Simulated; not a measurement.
**AlHO (singlet): correlated methods under varied settings at distance O2–H3 = 0.950 Å**

What do other methods and options give for AlHO (singlet) at this geometry, and how long do they take?

Program: an electronic-structure code, Gaussian basis. Level of theory: the settings change from run to run. These are calculated values, not measurements.

29 further runs of the same task are left out: 16 for a known fault of the program, 8 that didn't finish, 5 set aside as unsound or not needed.

### Step 1. The system

The geometry derives from a PBE0/def2-TZVP stationary point (not a proven minimum). One bond is set to the value named and the two fragments are kept rigid.

3 atoms, charge 0, spin multiplicity 1.

Atoms are counted from 1 here; the program's logs count them from 0.

Bond lengths: Al1–O2 1.674 Å, O2–H3 0.950 Å. Angles: Al1–O2–H3 180.0°.

### Step 2. CCSD on UHF/6-31G

Input file in.yaml:

```yaml
crystal:
  periodic: [false, false, false]
  atoms:
    - {symbol: Al, position_ang: [0.000000, 0.000000, 1.432992]}
    - {symbol: O, position_ang: [0.000000, 0.000000, -0.241478]}
    - {symbol: H, position_ang: [0.000000, 0.000000, -1.191514]}
basis:
  gaussian: {orbitals: 6-31G, point_charges: [{charge: -1.00, position_ang: [4.863, -0.087, 0.977]}]}
magnetization: {spin_polarized: true, initial_magnetization: 0}
correlation: {method: ccsd, electrons: all}
```

Command:

```sh
> dft run in.yaml --threads 1 --pin off --events-out ev --progress --plain --max-ram 2393MiB
```

Output:

```text
Functional definition: HF
  name "HF"
  cite "Fock, Z. Phys. 61, 126 (1930) doi:10.1007/BF01340294"
  parent pbe
  exchange = exact_x
  correlation = 0
246 factors; integrals over basis functions are off by at most 3.0e-4 eV
mean field evaluation 1: about -8633.1275 eV, gradient 2.6e1 eV
mean field evaluation 2: about -8633.1320 eV, gradient 2.6e1 eV
mean field evaluation 4: about -8635.8969 eV, gradient 9.9e-1 eV
mean field evaluation 8: about -8635.9107 eV, gradient 7.5e-4 eV
mean field evaluation 16: about -8634.5959 eV, gradient 4.8e0 eV
mean field -8635.91072037 eV, -317.3638653432 hartree, gradient 1.8e-6 eV, S^2 0.000000; 4 other end points of the search recorded, 0 dependent functions left out
reference -8635.91072037 eV, -317.3638653432 hartree; 11, 11 occupied and 13, 13 virtual orbitals, 246 factors
second order -4.25330363 eV of doubles, -0.00000000 eV of singles
cycle   1  -4.30123948 eV  change   -4.8e-2 eV  update   8.6e-2
cycle   2  -4.49182415 eV  change   -1.9e-1 eV  update   3.1e-2
cycle   3  -4.56689576 eV  change   -7.5e-2 eV  update   1.8e-2
cycle   4  -4.56418132 eV  change    2.7e-3 eV  update   3.4e-3
cycle   5  -4.56368485 eV  change    5.0e-4 eV  update   1.3e-3
cycle   6  -4.56375222 eV  change   -6.7e-5 eV  update   3.9e-4
cycle   7  -4.56364764 eV  change    1.0e-4 eV  update   1.1e-4
cycle   8  -4.56364214 eV  change    5.5e-6 eV  update   2.7e-5
Total energy: -8640.47436251 eV, -317.5315760985 hartree
```

Run time: 0.27 s. Hardware: 1 thread of Arm Neoverse V2, shared host.

From the report: ⟨S²⟩ of the determinant 0.000 (pure singlet: 0.00); correlation -4.5636 eV; T1 0.014; largest double amplitude 0.10.

### Step 3. CCSDT(Q)/B on RHF/6-31G

Input file in.yaml:

```yaml
crystal:
  periodic: [false, false, false]
  atoms:
    - {symbol: Al, position_ang: [0.000000, 0.000000, 1.432992]}
    - {symbol: O, position_ang: [0.000000, 0.000000, -0.241478]}
    - {symbol: H, position_ang: [0.000000, 0.000000, -1.191514]}
basis:
  gaussian: {orbitals: 6-31G}
magnetization: {spin_polarized: false}
correlation: {method: ccsdt_q_b, electrons: outside_noble_gas}
accuracy: high
```

Launched as before.

Output:

```text
Functional definition: HF
  name "HF"
  cite "Fock, Z. Phys. 61, 126 (1930) doi:10.1007/BF01340294"
  parent pbe
  exchange = exact_x
  correlation = 0
463 factors; integrals over basis functions are off by at most 3.8e-9 eV
mean field evaluation 1: about -8633.0282 eV, gradient 3.7e1 eV
mean field evaluation 2: about -8633.0332 eV, gradient 3.7e1 eV
mean field evaluation 4: about -8635.8049 eV, gradient 1.4e0 eV
mean field evaluation 8: about -8635.8180 eV, gradient 7.1e-4 eV
mean field evaluation 16: about -8635.8058 eV, gradient 2.6e-1 eV
mean field -8635.81804458 eV, -317.3604595707 hartree, gradient 2.0e-8 eV, S^2 0.000000; 0 other end points of the search recorded, 0 dependent functions left out
6 core orbitals not correlated: weight in the atoms' cores, before any rotation towards them, 1.000 or more for the frozen orbitals, at most 0.000 for the correlated occupied ones
reference -8635.81804458 eV, -317.3604595707 hartree; 5, 5 occupied and 13, 13 virtual orbitals, 463 factors
second order -4.14651234 eV of doubles, -0.00000000 eV of singles
cycle   1  -4.20249488 eV  change   -5.6e-2 eV  update   9.3e-2
cycle   2  -4.41717888 eV  change   -2.1e-1 eV  update   4.9e-2
cycle   3  -4.55176558 eV  change   -1.3e-1 eV  update   2.7e-2
cycle   4  -4.55281694 eV  change   -1.1e-3 eV  update   6.9e-3
cycle   5  -4.54862980 eV  change    4.2e-3 eV  update   3.9e-3
cycle   6  -4.54971076 eV  change   -1.1e-3 eV  update   1.4e-3
cycle   7  -4.55022387 eV  change   -5.1e-4 eV  update   4.8e-4
cycle   8  -4.54999969 eV  change    2.2e-4 eV  update   1.9e-4
cycle   9  -4.55002646 eV  change   -2.7e-5 eV  update   5.9e-5
cycle  10  -4.55006627 eV  change   -4.0e-5 eV  update   2.9e-5
cycle  11  -4.55005275 eV  change    1.4e-5 eV  update   1.1e-5
cycle  12  -4.55005568 eV  change   -2.9e-6 eV  update   3.6e-6
cycle  13  -4.55005576 eV  change   -8.5e-8 eV  update   1.5e-6
cycle  14  -4.55005530 eV  change    4.6e-7 eV  update   4.3e-7
cycle  15  -4.55005528 eV  change    2.5e-8 eV  update   1.6e-7
cycle  16  -4.55005535 eV  change   -7.2e-8 eV  update   7.3e-8
cycle  17  -4.55005544 eV  change   -9.4e-8 eV  update   2.7e-8
cycle  18  -4.55005501 eV  change    4.3e-7 eV  update   9.0e-8
cycle  19  -4.55005490 eV  change    1.2e-7 eV  update   3.6e-8
cycle  20  -4.55005489 eV  change    5.3e-9 eV  update   1.3e-8
cycle  21  -4.55005489 eV  change    2.2e-9 eV  update   4.9e-9
cycle  22  -4.55005489 eV  change   -4.9e-9 eV  update   2.3e-9
cycle  23  -4.55005489 eV  change  -4.8e-10 eV  update  7.0e-10
perturbative correction -0.01691632 eV, -0.0006216633 hartree
Total energy: -8640.38501580 eV, -317.5282926673 hartree
```

Run time: 0.9 s. Hardware: 1 thread of Arm Neoverse V2, shared host.

From the report: correlation -4.5670 eV; T1 0.020; largest double amplitude 0.10.

### Step 4. CCSD(T) on RHF/x2c-TZVPPall

in.yaml, as its differences from that of step 3:

```diff
@@ -7,5 +7,4 @@
 basis:
-  gaussian: {orbitals: 6-31G}
+  gaussian: {orbitals: x2c-TZVPPall}
 magnetization: {spin_polarized: false}
-correlation: {method: ccsdt_q_b, electrons: outside_noble_gas}
-accuracy: high
+correlation: {method: ccsd_t, electrons: outside_noble_gas}
```

Launched as before.

Output:

```text
Functional definition: HF
  name "HF"
  cite "Fock, Z. Phys. 61, 126 (1930) doi:10.1007/BF01340294"
  parent pbe
  exchange = exact_x
  correlation = 0
526 factors; integrals over basis functions are off by at most 1.3e-3 eV
mean field evaluation 1: about -8648.2272 eV, gradient 4.2e1 eV
mean field evaluation 2: about -8648.2301 eV, gradient 4.2e1 eV
mean field evaluation 4: about -8651.4394 eV, gradient 2.0e0 eV
mean field evaluation 8: about -8651.4629 eV, gradient 1.2e-1 eV
mean field evaluation 16: about -8651.4586 eV, gradient 4.4e-1 eV
mean field -8651.46300576 eV, -317.9354012893 hartree, gradient 4.3e-6 eV, S^2 0.000000; 0 other end points of the search recorded, 0 dependent functions left out
6 core orbitals not correlated: weight in the atoms' cores, before any rotation towards them, 1.000 or more for the frozen orbitals, at most 0.000 for the correlated occupied ones
reference -8651.46300576 eV, -317.9354012893 hartree; 5, 5 occupied and 76, 76 virtual orbitals, 526 factors
second order -8.20243073 eV of doubles, -0.00000000 eV of singles
cycle   1  -8.21533017 eV  change   -1.3e-2 eV  update   8.1e-2
cycle   2  -8.45630290 eV  change   -2.4e-1 eV  update   3.0e-2
cycle   3  -8.53109992 eV  change   -7.5e-2 eV  update   1.7e-2
cycle   4  -8.51833046 eV  change    1.3e-2 eV  update   3.2e-3
cycle   5  -8.51783838 eV  change    4.9e-4 eV  update   1.2e-3
cycle   6  -8.51821682 eV  change   -3.8e-4 eV  update   3.5e-4
cycle   7  -8.51797788 eV  change    2.4e-4 eV  update   1.4e-4
cycle   8  -8.51795148 eV  change    2.6e-5 eV  update   4.2e-5
cycle   9  -8.51796323 eV  change   -1.2e-5 eV  update   1.5e-5
cycle  10  -8.51796086 eV  change    2.4e-6 eV  update   5.2e-6
perturbative correction -0.29662912 eV, -0.0109009189 hartree
Total energy: -8660.27759573 eV, -318.2593314961 hartree
Relativity: scalar
```

It took 1 s on 1 thread of Arm Neoverse V2, shared host.

From the report: correlation -8.8146 eV; T1 0.015; largest double amplitude 0.10.

### Step 5. MP2 on UHF/6-31++G**

in.yaml, as its differences from that of step 4:

```diff
@@ -7,4 +7,5 @@
 basis:
-  gaussian: {orbitals: x2c-TZVPPall}
-magnetization: {spin_polarized: false}
-correlation: {method: ccsd_t, electrons: outside_noble_gas}
+  gaussian: {orbitals: "6-31++G**"}
+magnetization: {spin_polarized: true, initial_magnetization: 0}
+correlation: {method: mp2, electrons: all}
+accuracy: high
```

The command is unchanged.

Output:

```text
Functional definition: HF
  name "HF"
  cite "Fock, Z. Phys. 61, 126 (1930) doi:10.1007/BF01340294"
  parent pbe
  exchange = exact_x
  correlation = 0
773 factors; integrals over basis functions are off by at most 3.1e-9 eV
mean field evaluation 1: about -8633.2791 eV, gradient 3.0e1 eV
mean field evaluation 2: about -8633.2916 eV, gradient 3.0e1 eV
mean field evaluation 4: about -8636.7926 eV, gradient 1.4e0 eV
mean field evaluation 8: about -8636.8218 eV, gradient 8.6e-5 eV
mean field evaluation 16: about -8636.7818 eV, gradient 4.3e-1 eV
mean field evaluation 32: about -8635.7532 eV, gradient 4.6e0 eV
mean field -8636.82184825 eV, -317.3973486751 hartree, gradient 1.9e-8 eV, S^2 0.000000; 4 other end points of the search recorded, 0 dependent functions left out
reference -8636.82184825 eV, -317.3973486751 hartree; 11, 11 occupied and 37, 37 virtual orbitals, 773 factors
second order -6.89243353 eV of doubles, -0.00000000 eV of singles
Total energy: -8643.71428178 eV, -317.6506409355 hartree
```

Run time: 0.57 s. Hardware: 1 thread of Arm Neoverse V2, shared host.

From the report: ⟨S²⟩ of the determinant 0.000 (pure singlet: 0.00).

### Step 6. CCSDT(Q)/B on RHF/6-31G*

Input file in.yaml:

```yaml
crystal:
  periodic: [false, false, false]
  atoms:
    - {symbol: Al, position_ang: [0.000000, 0.000000, 1.432992]}
    - {symbol: O, position_ang: [0.000000, 0.000000, -0.241478]}
    - {symbol: H, position_ang: [0.000000, 0.000000, -1.191514]}
basis:
  gaussian: {orbitals: "6-31G*"}
magnetization: {spin_polarized: false}
correlation: {method: ccsdt_q_b, electrons: outside_noble_gas}
scf: {lower_state_search: full}
```

The command is unchanged.

Output:

```text
Functional definition: HF
  name "HF"
  cite "Fock, Z. Phys. 61, 126 (1930) doi:10.1007/BF01340294"
  parent pbe
  exchange = exact_x
  correlation = 0
566 factors; integrals over basis functions are off by at most 1.6e-7 eV
mean field evaluation 1: about -8633.5751 eV, gradient 3.8e1 eV
mean field evaluation 2: about -8633.5811 eV, gradient 3.8e1 eV
mean field evaluation 4: about -8636.3799 eV, gradient 1.7e0 eV
mean field evaluation 8: about -8636.3962 eV, gradient 8.7e-2 eV
mean field evaluation 16: about -8636.3877 eV, gradient 3.4e-1 eV
mean field -8636.39627008 eV, -317.3817089657 hartree, gradient 3.7e-6 eV, S^2 0.000000; 0 other end points of the search recorded, 0 dependent functions left out
6 core orbitals not correlated: weight in the atoms' cores, before any rotation towards them, 1.000 or more for the frozen orbitals, at most 0.000 for the correlated occupied ones
reference -8636.39627008 eV, -317.3817089657 hartree; 5, 5 occupied and 25, 25 virtual orbitals, 566 factors
second order -6.20757858 eV of doubles, -0.00000000 eV of singles
cycle   1  -6.34193169 eV  change   -1.3e-1 eV  update   9.2e-2
cycle   2  -6.60006034 eV  change   -2.6e-1 eV  update   4.8e-2
cycle   3  -6.77805332 eV  change   -1.8e-1 eV  update   2.7e-2
cycle   4  -6.76852879 eV  change    9.5e-3 eV  update   7.5e-3
cycle   5  -6.75927692 eV  change    9.3e-3 eV  update   4.2e-3
cycle   6  -6.76190383 eV  change   -2.6e-3 eV  update   1.6e-3
cycle   7  -6.76236091 eV  change   -4.6e-4 eV  update   5.5e-4
cycle   8  -6.76213310 eV  change    2.3e-4 eV  update   2.4e-4
cycle   9  -6.76218873 eV  change   -5.6e-5 eV  update   8.1e-5
cycle  10  -6.76227417 eV  change   -8.5e-5 eV  update   2.9e-5
cycle  11  -6.76225061 eV  change    2.4e-5 eV  update   1.4e-5
cycle  12  -6.76225721 eV  change   -6.6e-6 eV  update   6.5e-6
cycle  13  -6.76225674 eV  change    4.7e-7 eV  update   2.4e-6
cycle  14  -6.76225572 eV  change    1.0e-6 eV  update   6.8e-7
perturbative correction -0.01976756 eV, -0.0007264445 hartree
Total energy: -8643.17829336 eV, -317.6309437242 hartree
```

It took 1.8 s on 1 thread of Arm Neoverse V2, shared host.

From the report: correlation -6.7820 eV; T1 0.019; largest double amplitude 0.10.

### Step 7. CISD/def2-mTZVP

Input file in.yaml:

```yaml
crystal:
  periodic: [false, false, false]
  atoms:
    - {symbol: Al, position_ang: [0.000000, 0.000000, 1.432992]}
    - {symbol: O, position_ang: [0.000000, 0.000000, -0.241478]}
    - {symbol: H, position_ang: [0.000000, 0.000000, -1.191514]}
basis:
  gaussian: {orbitals: def2-mTZVP}
correlation: {active_space: {ras: {orbitals: [5, 0, 38], electrons: 10, max_holes: 2, max_particles: 2}, fixed_orbitals: true}}
output: {forces: true}
```

Launched as before.

Output:

```text
Functional definition: HF
  name "HF"
  cite "Fock, Z. Phys. 61, 126 (1930) doi:10.1007/BF01340294"
  parent pbe
  exchange = exact_x
  correlation = 0
439 factors; integrals over basis functions are off by at most 1.1e-3 eV
mean field evaluation 1: about -8634.6290 eV, gradient 4.2e1 eV
mean field evaluation 2: about -8634.6301 eV, gradient 4.2e1 eV
mean field evaluation 4: about -8637.8292 eV, gradient 1.9e0 eV
mean field evaluation 8: about -8637.8516 eV, gradient 1.0e-1 eV
mean field -8637.85168044 eV, -317.4351943101 hartree, gradient 1.9e-6 eV, S^2 0.000000; 0 other end points of the search recorded, 0 dependent functions left out
reference -8637.85168044 eV, -317.4351943101 hartree; 11, 11 occupied and 38, 38 virtual orbitals, 439 factors
state -8644.48662605 eV, -317.6790240638 hartree
the calculation of the forces begins
Total energy: -8644.48662605 eV, -317.6790240638 hartree
Atom 0 at     0.000000     0.000000     1.432992 Å, force    -0.000000    -0.000000     0.153787 eV/Å
Atom 1 at     0.000000     0.000000    -0.241478 Å, force     0.000000    -0.000000     0.052266 eV/Å
Atom 2 at     0.000000     0.000000    -1.191514 Å, force    -0.000000     0.000000    -0.206053 eV/Å
Dipole moment:     0.000000    -0.000000    -0.209703 e Å
```

Run time: 1.3 s. Hardware: 1 thread of Arm Neoverse V2, shared host.

From the report: 14,067 determinants.

### Step 8. CISD/def2-SVPD

Input file in.yaml:

```yaml
crystal:
  periodic: [false, false, false]
  atoms:
    - {symbol: Al, position_ang: [0.000000, 0.000000, 1.432992]}
    - {symbol: O, position_ang: [0.000000, 0.000000, -0.241478]}
    - {symbol: H, position_ang: [0.000000, 0.000000, -1.191514]}
basis:
  gaussian: {orbitals: def2-SVPD, point_charges: [{charge: 0.50, position_ang: [3.851, 0.165, 0.007]}]}
correlation: {active_space: {ras: {orbitals: [5, 0, 44], electrons: 10, max_holes: 2, max_particles: 2}, fixed_orbitals: true}}
```

Launched as before.

Output:

```text
Functional definition: HF
  name "HF"
  cite "Fock, Z. Phys. 61, 126 (1930) doi:10.1007/BF01340294"
  parent pbe
  exchange = exact_x
  correlation = 0
512 factors; integrals over basis functions are off by at most 1.1e-3 eV
mean field evaluation 1: about -8630.4187 eV, gradient 4.0e1 eV
mean field evaluation 2: about -8630.4221 eV, gradient 4.0e1 eV
mean field evaluation 4: about -8633.4874 eV, gradient 1.9e0 eV
mean field evaluation 8: about -8633.5096 eV, gradient 9.6e-2 eV
mean field -8633.50962762 eV, -317.2756268120 hartree, gradient 3.2e-6 eV, S^2 0.000000; 0 other end points of the search recorded, 0 dependent functions left out
reference -8633.50962762 eV, -317.2756268120 hartree; 11, 11 occupied and 44, 44 virtual orbitals, 512 factors
state -8640.18234990 eV, -317.5208448327 hartree
Total energy: -8640.18234990 eV, -317.5208448327 hartree
```

It took 1 s on 1 thread of Arm Neoverse V2, shared host.

From the report: 67,761 determinants.

### Step 9. The runs in one table

Where basis and cores are those of an earlier FCI/6-31G run (-8640.3848 eV), and the state is the same kind, the miss against it is given.

```tsv
level	correlated	functions	energy (eV)	from FCI (meV)	time
CCSD on UHF/6-31G (beside a point charge)	all	24	-8640.4744		0.27 s
CCSDT(Q)/B on RHF/6-31G	outside noble gas	24	-8640.3850	-0.2	0.9 s
CCSD(T) on RHF/x2c-TZVPPall	outside noble gas	87	-8660.2776		1 s
MP2 on UHF/6-31++G**	all	48	-8643.7143		0.57 s
CCSDT(Q)/B on RHF/6-31G*	outside noble gas	36	-8643.1783		1.8 s
CISD/def2-mTZVP	outside noble gas	49	-8644.4866		1.3 s
CISD/def2-SVPD (beside a point charge)	valence	55	-8640.1823		1 s
```

### Step 10. What came out

| quantity | value |
| --- | --- |
| runs | 7 |
| quickest | CCSD on UHF/6-31G (beside a point charge), 0.27 s |
| slowest | CCSDT(Q)/B on RHF/6-31G*, 1.8 s |

**Reading.** Total energies in different bases, with other cores or another treatment of relativity can't be set against each other. CCSDT(Q)/B on RHF/6-31G* took 7 times as long as CCSD on UHF/6-31G (beside a point charge); the jobs differ in more than the method.
